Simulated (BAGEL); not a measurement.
# C4H4 (1-buten-3-yne): B3LYP/6-31G(d) (density fitting with cc-pvqz-jkfit, spherical functions)

Aim: the energy change on altering one bond length of C4H4 (1-buten-3-yne) at B3LYP/6-31G* (density fitting with cc-pvqz-jkfit, spherical functions), from 2 runs. 

Program for the calculation: BAGEL 1.2.2.

1 further run of the same task is left out (set aside as unsound or not needed).

**What was measured.**

From NIST CCCBDB, for the gas: dipole moment 0.22 D.

How close the calculation comes is told below.

## (1) The molecule

The species is C4H4 (8 atoms), meant as a singlet with charge 0. SMILES: `C#CC=C`. Geometry: relaxed at PBE0-D4/def2-TZVP.

Bond lengths: C1–C2 1.203 Å, C2–C3 1.418 Å, C3–C4 1.332 Å, C1–H5 1.064 Å, C3–H6 1.087 Å, C4–H7 1.083 Å, C4–H8 1.083 Å. Angles: C1–C2–C3 178.4°, C2–C3–C4 124.2°, C2–C1–H5 179.5°, C2–C3–H6 116.0°, C4–C3–H6 119.8°, C3–C4–H7 120.7°, C3–C4–H8 121.4°, H7–C4–H8 117.8°.

## (2) A single-point energy at B3LYP/6-31G(d) (density fitting with cc-pvqz-jkfit, spherical functions)

Input file job.json:

```json
{ "bagel": [

{
  "title": "molecule",
  "basis": "6-31gs.json",
  "df_basis": "cc-pvqz-jkfit",
  "angstrom": true,
  "geometry": [
    { "atom": "C", "xyz": [   -1.091410,    1.580200,   -0.894340 ] },
    { "atom": "C", "xyz": [   -0.344360,    0.836000,   -0.315100 ] },
    { "atom": "C", "xyz": [    0.557310,   -0.009980,    0.378930 ] },
    { "atom": "C", "xyz": [    0.447630,   -1.336260,    0.433930 ] },
    { "atom": "H", "xyz": [   -1.757270,    2.231190,   -1.409380 ] },
    { "atom": "H", "xyz": [    1.379720,    0.485740,    0.888310 ] },
    { "atom": "H", "xyz": [    1.169620,   -1.929270,    0.981270 ] },
    { "atom": "H", "xyz": [   -0.361240,   -1.857610,   -0.063610 ] }
  ]
},
{
  "title": "ks",
  "xc_func": "b3lyp"
},
{
  "title": "print",
  "file": "orbitals.molden",
  "orbitals": true
}

]}
```

The basis set 6-31G* is read from a file made from the Basis Set Exchange's data (not shown).

Launch:

```sh
BAGEL_NUM_THREADS=1 BAGEL job.json > job.out
```

The log of the run:

```text
* using 1 threads per process

  ===============================================================
  ===============================================================

  *** Geometry ***

  { "atom" : "C", "xyz" : [     -2.062466,      2.986145,     -1.690058 ] },
  { "atom" : "C", "xyz" : [     -0.650746,      1.579811,     -0.595453 ] },
  { "atom" : "C", "xyz" : [      1.053163,     -0.018859,      0.716074 ] },
  { "atom" : "C", "xyz" : [      0.845898,     -2.525165,      0.820009 ] },
  { "atom" : "H", "xyz" : [     -3.320759,      4.216338,     -2.663342 ] },
  { "atom" : "H", "xyz" : [      2.607293,      0.917916,      1.678663 ] },
  { "atom" : "H", "xyz" : [      2.210261,     -3.645792,      1.854332 ] },
  { "atom" : "H", "xyz" : [     -0.682645,     -3.510374,     -0.120205 ] },

  Number of auxiliary basis functions:      628

  Since a DF basis is specified, we compute 2- and 3-index integrals:
    o Being stored without compression. Storage requirement is 0.021 GB

  Number of basis functions:       64
  Number of electrons      :       28

    * METHOD: MOLECULE                             0.36

  *** Kohn-Sham DFT ***

    * Removing 13098 points whose weight is below 1.00e-10
    * Grid points: 106150

  === Nuclear Repulsion ===
    90.4501757952

       - DIIS with orbital gradients will be used.

  === KS iteration (b3lyp / 6-31gs.json) ===
      0       -124.78427750          0.15640236           0.23
      1       -130.35375330          0.15393311           0.22
      2       -123.60104475          0.18519445           0.22
      3       -153.02443597          0.08213154           0.22
      4       -154.03390494          0.05024416           0.22
      5       -154.18051238          0.04387342           0.22
      6       -154.05582550          0.05030682           0.22
      7       -154.64015267          0.01822682           0.22
      8       -154.72413770          0.00471398           0.22
      9       -154.72966356          0.00116513           0.22
     10       -154.73000785          0.00029314           0.22
     11       -154.73003394          0.00006466           0.22
     12       -154.73003524          0.00001329           0.22
     13       -154.73003528          0.00000519           0.22
     14       -154.73003528          0.00000204           0.22
     15       -154.73003529          0.00000023           0.22
     16       -154.73003529          0.00000010           0.22
     17       -154.73003529          0.00000005           0.22
     18       -154.73003529          0.00000001           0.22
    * SCF iteration converged.

    * Permanent dipole moment:
           (   -0.063498,     0.097496,    -0.052597) a.u.

    * METHOD: KS                                   4.65

    * METHOD: PRINT                                0.01

  ===============================================================
```

Wall time 5.4 s (1 thread of Arm Neoverse V1, shared host); peak memory 0.33 GiB.

## (3) The distorted shape

Input file input.json:

```json
{ "bagel": [

{
  "title": "molecule",
  "basis": "6-31gs.json",
  "df_basis": "cc-pvqz-jkfit",
  "angstrom": true,
  "geometry": [
    { "atom": "C", "xyz": [      -0.991517,       1.482537,      -0.817073 ] },
    { "atom": "C", "xyz": [      -0.244467,       0.738337,      -0.237833 ] },
    { "atom": "C", "xyz": [       0.657203,      -0.107643,       0.456197 ] },
    { "atom": "C", "xyz": [       0.547523,      -1.433923,       0.511197 ] },
    { "atom": "H", "xyz": [      -1.757270,       2.231190,      -1.409380 ] },
    { "atom": "H", "xyz": [       1.479613,       0.388077,       0.965577 ] },
    { "atom": "H", "xyz": [       1.269513,      -2.026933,       1.058537 ] },
    { "atom": "H", "xyz": [      -0.261347,      -1.955273,       0.013657 ] }
  ]
},

{
  "title": "ks",
  "xc_func": "b3lyp"
},

{
  "title": "print",
  "file": "orbitals.molden",
  "orbitals": true
}

]}
```

The basis set 6-31G* is read from a file made from the Basis Set Exchange's data (not shown).

Launch:

```sh
BAGEL_NUM_THREADS=1 BAGEL input.json > input.out
```

The log of the run:

```text
* using 1 threads per process

  ===============================================================
  ===============================================================

  *** Geometry ***

  { "atom" : "C", "xyz" : [     -1.873696,      2.801589,     -1.544044 ] },
  { "atom" : "C", "xyz" : [     -0.461976,      1.395255,     -0.449439 ] },
  { "atom" : "C", "xyz" : [      1.241934,     -0.203416,      0.862087 ] },
  { "atom" : "C", "xyz" : [      1.034669,     -2.709722,      0.966022 ] },
  { "atom" : "H", "xyz" : [     -3.320759,      4.216338,     -2.663342 ] },
  { "atom" : "H", "xyz" : [      2.796063,      0.733359,      1.824676 ] },
  { "atom" : "H", "xyz" : [      2.399032,     -3.830348,      2.000345 ] },
  { "atom" : "H", "xyz" : [     -0.493874,     -3.694930,      0.025808 ] },

  Number of auxiliary basis functions:      628

  Since a DF basis is specified, we compute 2- and 3-index integrals:
    o Being stored without compression. Storage requirement is 0.021 GB

  Number of basis functions:       64
  Number of electrons      :       28

    * METHOD: MOLECULE                             0.36

  *** Kohn-Sham DFT ***

    * Removing 12916 points whose weight is below 1.00e-10
    * Grid points: 106332

  === Nuclear Repulsion ===
    89.8998169660

       - DIIS with orbital gradients will be used.

  === KS iteration (b3lyp / 6-31gs.json) ===
      0       -124.91016247          0.15613771           0.24
      1       -130.48520748          0.15325088           0.22
      2       -123.79508642          0.18477113           0.22
      3       -153.02981183          0.08110936           0.22
      4       -154.04407710          0.04974420           0.22
      5       -154.16082085          0.04415585           0.22
      6       -154.05624593          0.04960745           0.22
      7       -154.61447354          0.01928640           0.22
      8       -154.71092785          0.00430796           0.22
      9       -154.71577963          0.00098831           0.23
     10       -154.71600364          0.00030767           0.23
     11       -154.71603220          0.00005720           0.23
     12       -154.71603313          0.00001225           0.22
     13       -154.71603316          0.00000701           0.22
     14       -154.71603317          0.00000223           0.23
     15       -154.71603317          0.00000038           0.22
     16       -154.71603317          0.00000019           0.22
     17       -154.71603317          0.00000007           0.22
     18       -154.71603317          0.00000001           0.22
    * SCF iteration converged.

    * Permanent dipole moment:
           (   -0.026110,     0.058291,    -0.023420) a.u.

    * METHOD: KS                                   4.74

    * METHOD: PRINT                                0.01

  ===============================================================
```

It took 5.4 s on 1 thread of Arm Neoverse V1, shared host; peak memory 0.33 GiB.

## (4) What came out

Level: B3LYP/6-31G* (density fitting with cc-pvqz-jkfit, spherical functions).

| quantity | value |
| --- | --- |
| first shape: total energy | -154.73004 Eh |
| first shape: dipole moment | 0.32 D |
| first shape: HOMO energy | -6.58 eV |
| first shape: LUMO energy | -0.65 eV |
| first shape: HOMO–LUMO gap | 5.93 eV |
| distorted shape: total energy | -154.71603 Eh |
| distorted shape: dipole moment | 0.17 D |
| distorted shape: HOMO energy | -6.56 eV |
| distorted shape: LUMO energy | -0.61 eV |
| distorted shape: HOMO–LUMO gap | 5.94 eV |
| energy change with the C1–H5 bond stretched from 1.064 to 1.224 Å | 0.381 eV |

With the C1–H5 bond stretched from 1.064 to 1.224 Å the energy rises by 0.38 eV (8.8 kcal/mol). The first shape isn't relaxed at this level, so the change isn't measured from a minimum. The measured dipole moment is 0.22 D (NIST CCCBDB); the computed value is 0.10 D (48 %) too high.
